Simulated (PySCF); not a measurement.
**LiAl: the SCF solver's settings**

Do solver options change the result for LiAl, or only the number of cycles?

Program: PySCF 2.14.0. Level of theory: each script names its method and basis. These are calculated values, not measurements.

1 further run of the same task is left out (it didn't finish).

### 1 Starting geometry

LiAl: 2 atoms, charge 0, spin multiplicity 1.

Bond lengths: Li1–Al2 2.480 Å.

### 2 The run that the others are compared with

input.py reads:

```python
from pyscf import gto, dft

mol = gto.M(
    atom='Li 0 0 0; Al 0 0 2.48',
    basis='def2-svpd',
    charge=0,
    spin=0,
    verbose=4,
)
mf = dft.RKS(mol, xc='b3lyp5')
mf.kernel()
mf.stability(internal=True, external=True)
mf.dip_moment()
print('orbital energies (hartree):', mf.mo_energy[..., max(0, mol.nelec[1]-3):mol.nelec[0]+3].round(4))
```

Command:

```bash
> python input.py
```

The log of this run is left out.

It gives: E(SCF) = -249.752938 Eh, 7 cycles, μ = 3.25 D, internal stable; real -> complex stable; RHF/RKS -> UHF/UKS unstable.

The bond length is a typed value, not an optimised one.

### 3 Second-order solver on

Run 1 changes second-order solver: off → on.

Edit input.py of step 2 so:

```diff
@@ -10,2 +10,3 @@
 mf = dft.RKS(mol, xc='b3lyp5')
+mf = mf.newton()
 mf.kernel()
```

Command:

```bash
> python input.py
```

The program printed:

```text
PySCF version 2.14.0

[INPUT] verbose = 4
[INPUT] num. atoms = 2
[INPUT] num. electrons = 16
[INPUT] charge = 0
[INPUT] spin (= nelec alpha-beta = 2S) = 0
[INPUT] symmetry False subgroup None
[INPUT] Mole.unit = angstrom
[INPUT] Symbol           X                Y                Z      unit          X                Y                Z       unit  Magmom
[INPUT]  1 Li     0.000000000000   0.000000000000   0.000000000000 AA    0.000000000000   0.000000000000   0.000000000000 Bohr   0.0
[INPUT]  2 Al     0.000000000000   0.000000000000   2.480000000000 AA    0.000000000000   0.000000000000   4.686520788921 Bohr   0.0

nuclear repulsion = 8.32173839753226
number of shells = 16
number of NR pGTOs = 61
number of NR cGTOs = 36
basis = def2-svpd
ecp = {}

******** <class 'pyscf.soscf.newton_ah.SecondOrderRKS'> ********
method = SecondOrderRKS
initial guess = minao
damping factor = 0
level_shift factor = 0
DIIS = <class 'pyscf.scf.diis.CDIIS'>
diis_start_cycle = 1
diis_space = 8
diis_damp = 0
SCF conv_tol = 1e-09
SCF conv_tol_grad = None
SCF max_cycles = 50
direct_scf = True
direct_scf_tol = 1e-13
XC library pyscf.dft.libxc version 7.0.0
    S. Lehtola, C. Steigemann, M. J.T. Oliveira, and M. A.L. Marques.,  SoftwareX 7, 1–5 (2018)
XC functionals = b3lyp5
    P. A. M. Dirac.,  Math. Proc. Cambridge Philos. Soc. 26, 376 (1930)
    F. Bloch.,  Z. Phys. 57, 545 (1929)
    A. D. Becke.,  Phys. Rev. A 38, 3098 (1988)
    C. Lee, W. Yang, and R. G. Parr.,  Phys. Rev. B 37, 785 (1988)
    B. Miehlich, A. Savin, H. Stoll, and H. Preuss.,  Chem. Phys. Lett. 157, 200 (1989)
    S. H. Vosko, L. Wilk, and M. Nusair.,  Can. J. Phys. 58, 1200 (1980)
radial grids:
    Treutler-Ahlrichs [JCP 102, 346 (1995); DOI:10.1063/1.469408] (M4) radial grids

becke partition: Becke, JCP 88, 2547 (1988); DOI:10.1063/1.454033
pruning grids: <function nwchem_prune>
grids dens level: 3
symmetrized grids: False
atomic radii adjust function: <function treutler_atomic_radii_adjust>
small_rho_cutoff = 0
******** <class 'pyscf.dft.rks.RKS'> Newton solver flags ********
SCF tol = 1e-09
conv_tol_grad = None
max. SCF cycles = 50
direct_scf = True
direct_scf_tol = 1e-13
max_cycle_inner = 12
max_stepsize = 0.05
ah_start_tol = 1e+09
ah_level_shift = 0
ah_conv_tol = 1e-12
ah_lindep = 1e-14
ah_start_cycle = 1
ah_max_cycle = 40
ah_grad_trust_region = 2.5
kf_interval = 4
kf_trust_region = 5
canonicalization = True
Set conv_tol_grad to 3.16228e-05
Initial guess from minao.
tot grids = 32904
  HOMO = -0.120575464493533  LUMO = -0.0935536849100916  gap/eV = 0.73530
Initial guess E= -249.752277628261  |g|= 0.0456053
macro= 0  E= -249.752937596777  delta_E= -0.000659969  |g|= 2.18481e-05  3 KF 10 JK
macro= 1  E= -249.752937596777  delta_E= 2.27374e-13  |g|= 8.53797e-06  1 KF 2 JK
Canonicalize SCF orbitals
macro X = 2  E=-249.752937596777  |g|= 8.53797e-06  total 5 KF 15 JK
converged SCF energy = -249.752937596777
rhf_internal: lowest eigs of H = [0.12477057 0.12477148 0.39777029]
<class 'pyscf.soscf.newton_ah.SecondOrderRKS'> wavefunction is stable in the internal stability analysis
rhf_real2complex: lowest eigs of H = [0.01098131 0.01098132 0.04908479]
<class 'pyscf.soscf.newton_ah.SecondOrderRKS'> wavefunction is stable in the real -> complex stability analysis
rhf_external: lowest eigs of H = [-0.01880004 -0.01879986  0.01626799]
<class 'pyscf.soscf.newton_ah.SecondOrderRKS'> wavefunction has an RHF/RKS -> UHF/UKS instability
Dipole moment(X, Y, Z, Debye): -0.00000,  0.00000, -3.24833
orbital energies (hartree): [-1.983  -0.3014 -0.1256 -0.0729 -0.0729 -0.0483]
```

It took 1.8 s on 1 thread, shared host.

Outcome: E(SCF) = -249.752938 Eh (no change), 2 macro-iterations, μ = 3.25 D, internal stable; real -> complex stable; RHF/RKS -> UHF/UKS unstable.

### 4 DIIS space 12

Run 2 changes DIIS space: default → 12.

Edit input.py of step 2 so:

```diff
@@ -10,2 +10,3 @@
 mf = dft.RKS(mol, xc='b3lyp5')
+mf.diis_space = 12
 mf.kernel()
```

Command:

```bash
> python input.py
```

The program printed:

```text
[... 20 set-up lines left out, the same as in an earlier log ...]
******** <class 'pyscf.dft.rks.RKS'> ********
method = RKS
[... 5 set-up lines left out, the same as in an earlier log ...]
diis_space = 12
[... 24 set-up lines left out, the same as in an earlier log ...]
Set gradient conv threshold to 3.16228e-05
[... 2 set-up lines left out, the same as in an earlier log ...]
init E= -249.750311579643
  HOMO = -0.120575464493533  LUMO = -0.0935536849100916  gap/eV = 0.73530
cycle= 1 E= -249.752277628261  delta_E= -0.00197  |g|= 0.0456  |ddm|= 1.29
  HOMO = -0.123842010119475  LUMO = -0.0719777487890802  gap/eV = 1.41130
cycle= 2 E= -249.752893209682  delta_E= -0.000616  |g|= 0.00648  |ddm|= 0.378
  HOMO = -0.126603286931546  LUMO = -0.0739515112389504  gap/eV = 1.43273
cycle= 3 E= -249.752905012331  delta_E= -1.18e-05  |g|= 0.0054  |ddm|= 0.0618
  HOMO = -0.125568136130923  LUMO = -0.0729225207103169  gap/eV = 1.43256
cycle= 4 E= -249.752937407967  delta_E= -3.24e-05  |g|= 0.000507  |ddm|= 0.033
  HOMO = -0.125666987879984  LUMO = -0.0729908766289436  gap/eV = 1.43339
cycle= 5 E= -249.752937574133  delta_E= -1.66e-07  |g|= 0.000162  |ddm|= 0.00523
  HOMO = -0.125613003293659  LUMO = -0.0729295172683928  gap/eV = 1.43359
cycle= 6 E= -249.752937596092  delta_E= -2.2e-08  |g|= 2.74e-05  |ddm|= 0.00179
  HOMO = -0.125617660865088  LUMO = -0.0729363181483287  gap/eV = 1.43353
cycle= 7 E= -249.752937596803  delta_E= -7.1e-10  |g|= 2.15e-06  |ddm|= 0.000225
  HOMO = -0.125617388820258  LUMO = -0.0729359829531593  gap/eV = 1.43353
Extra cycle  E= -249.752937596812  delta_E= -9.49e-12  |g|= 1.14e-06  |ddm|= 5.28e-05
converged SCF energy = -249.752937596812
rhf_internal: lowest eigs of H = [0.12476971 0.12476974 0.39776629]
<class 'pyscf.dft.rks.RKS'> wavefunction is stable in the internal stability analysis
rhf_real2complex: lowest eigs of H = [0.01098124 0.01098124 0.04908391]
<class 'pyscf.dft.rks.RKS'> wavefunction is stable in the real -> complex stability analysis
rhf_external: lowest eigs of H = [-0.01880018 -0.01879662  0.01627266]
<class 'pyscf.dft.rks.RKS'> wavefunction has an RHF/RKS -> UHF/UKS instability
Dipole moment(X, Y, Z, Debye):  0.00000, -0.00000, -3.24830
orbital energies (hartree): [-1.983  -0.3014 -0.1256 -0.0729 -0.0729 -0.0483]
```

It took 1.8 s on 1 thread, shared host.

Outcome: E(SCF) = -249.752938 Eh (no change), 7 cycles, μ = 3.25 D, internal stable; real -> complex stable; RHF/RKS -> UHF/UKS unstable.

### 5 Level shift 0.1 hartree

Run 3 changes level shift: none → 0.1 hartree.

Edit input.py of step 2 so:

```diff
@@ -10,2 +10,3 @@
 mf = dft.RKS(mol, xc='b3lyp5')
+mf.level_shift = 0.1
 mf.kernel()
```

Command:

```bash
> python input.py
```

The program printed:

```text
[... 24 set-up lines left out, the same as in an earlier log ...]
level_shift factor = 0.1
[... 30 set-up lines left out, the same as in an earlier log ...]
init E= -249.750311579643
  HOMO = -0.0560402429528128  LUMO = -0.0085928689329516  gap/eV = 1.29111
cycle= 1 E= -249.744478941795  delta_E= 0.00583  |g|= 0.0745  |ddm|= 1.17
  HOMO = -0.142100333216511  LUMO = 0.00433659359757924  gap/eV = 3.98475
cycle= 2 E= -249.751812010856  delta_E= -0.00733  |g|= 0.0386  |ddm|= 0.517
  HOMO = -0.128344448859727  LUMO = 0.0233757441124861  gap/eV = 4.12852
cycle= 3 E= -249.752737129747  delta_E= -0.000925  |g|= 0.0142  |ddm|= 0.206
  HOMO = -0.124652723650969  LUMO = 0.0279409435400233  gap/eV = 4.15229
cycle= 4 E= -249.752919940858  delta_E= -0.000183  |g|= 0.00223  |ddm|= 0.15
  HOMO = -0.125676228006856  LUMO = 0.0270033292317832  gap/eV = 4.15462
cycle= 5 E= -249.752933256334  delta_E= -1.33e-05  |g|= 0.00102  |ddm|= 0.06
  HOMO = -0.12567853515577  LUMO = 0.0270017327611092  gap/eV = 4.15464
cycle= 6 E= -249.752936568534  delta_E= -3.31e-06  |g|= 0.000494  |ddm|= 0.0313
  HOMO = -0.125661518852431  LUMO = 0.0270249769468048  gap/eV = 4.15481
cycle= 7 E= -249.752937350517  delta_E= -7.82e-07  |g|= 0.000244  |ddm|= 0.0119
  HOMO = -0.125632150695533  LUMO = 0.0270496747804962  gap/eV = 4.15468
cycle= 8 E= -249.752937527305  delta_E= -1.77e-07  |g|= 0.000141  |ddm|= 0.00471
  HOMO = -0.125625886408992  LUMO = 0.0270563726143431  gap/eV = 4.15470
cycle= 9 E= -249.752937575854  delta_E= -4.85e-08  |g|= 8.22e-05  |ddm|= 0.00171
  HOMO = -0.12561812009416  LUMO = 0.0270633349980279  gap/eV = 4.15467
cycle= 10 E= -249.752937590211  delta_E= -1.44e-08  |g|= 4.96e-05  |ddm|= 0.000671
  HOMO = -0.125617738017716  LUMO = 0.0270636327100149  gap/eV = 4.15467
cycle= 11 E= -249.752937594714  delta_E= -4.5e-09  |g|= 2.9e-05  |ddm|= 0.000284
  HOMO = -0.125617659213522  LUMO = 0.0270637415381479  gap/eV = 4.15467
cycle= 12 E= -249.752937596145  delta_E= -1.43e-09  |g|= 1.68e-05  |ddm|= 0.000132
  HOMO = -0.125617499560284  LUMO = 0.0270639253205853  gap/eV = 4.15467
cycle= 13 E= -249.752937596597  delta_E= -4.52e-10  |g|= 9.76e-06  |ddm|= 6.56e-05
  HOMO = -0.125621028042191  LUMO = -0.0729395552253694  gap/eV = 1.43354
Extra cycle  E= -249.752937596564  delta_E= 3.31e-11  |g|= 1.52e-05  |ddm|= 0.000127
converged SCF energy = -249.752937596564
rhf_internal: lowest eigs of H = [0.12477064 0.12477105 0.3978398 ]
<class 'pyscf.dft.rks.RKS'> wavefunction is stable in the internal stability analysis
rhf_real2complex: lowest eigs of H = [0.01098119 0.0109812  0.04908001]
<class 'pyscf.dft.rks.RKS'> wavefunction is stable in the real -> complex stability analysis
rhf_external: lowest eigs of H = [-0.01880037 -0.01879951  0.01626606]
<class 'pyscf.dft.rks.RKS'> wavefunction has an RHF/RKS -> UHF/UKS instability
Dipole moment(X, Y, Z, Debye):  0.00000, -0.00000, -3.24895
orbital energies (hartree): [-1.983  -0.3014 -0.1256 -0.0729 -0.0729 -0.0483]
```

Wall time 1.9 s (1 thread, shared host).

Result: E(SCF) = -249.752938 Eh (no change), 13 cycles, μ = 3.25 D, internal stable; real -> complex stable; RHF/RKS -> UHF/UKS unstable.

### 6 Side by side

| run | E(SCF) (hartree) | from base (eV) | cycles | gap (eV) | SCF dipole (D) | after the SCF |
| --- | --- | --- | --- | --- | --- | --- |
| base | -249.752938 | 0 | 7 | 1.43 | 3.25 | unstable: RHF/RKS -> UHF/UKS |
| second-order solver on | -249.752938 | 0.0000 | 2 macro | 1.43 | 3.25 | unstable: RHF/RKS -> UHF/UKS |
| DIIS space 12 | -249.752938 | 0.0000 | 7 | 1.43 | 3.25 | unstable: RHF/RKS -> UHF/UKS |
| level shift 0.1 hartree | -249.752938 | 0.0000 | 13 | 1.43 | 3.25 | unstable: RHF/RKS -> UHF/UKS |

Wall time on 1 thread, shared host, start-up included: base 1.8 s; second-order solver on 1.8 s; DIIS space 12 1.8 s; level shift 0.1 hartree 1.9 s.

Distance from each run's final energy (log10 hartree) by cycle:

```csv
run,cycle 1,cycle 2,cycle 3,cycle 5,cycle 8,cycle 12
base,-3.2,-4.4,-4.5,-7.6,done,done
DIIS space 12,-3.2,-4.4,-4.5,-7.6,done,done
level shift 0.1 hartree,-2.1,-2.9,-3.7,-5.4,-7.2,-9.4
```

In words: No change of the SCF energy comes from second-order solver on or DIIS space 12 or level shift 0.1 hartree. The base needs 7 cycles and the run with level shift 0.1 hartree needs 13. The cycles with DIIS space 12 repeat those of the base digit for digit, so the setting never acted.
